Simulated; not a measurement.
According to plane-wave PAW PBE+D3(BJ), W in the bcc (W type) structure (Im-3m) relaxes to a = 3.160 Å.

Electronic character: metallic (no gap).

Measured, for comparison: a (Å) 3.160 [static lattice; 0 K; as given in Daniel Mejia-Rodriguez, S. B. Trickey, Physical review. B. (2018), arXiv:1807.09216] against 3.160. The calculation is for a static lattice.

The cell was relaxed with PBE+D3(BJ) under the symmetry of its start. No spin polarisation was allowed. The pairwise dispersion correction was not fitted to metals. Spin–orbit coupling is left out wherever it is not named.

Potentials: the earlier of the program's two PAW sets.
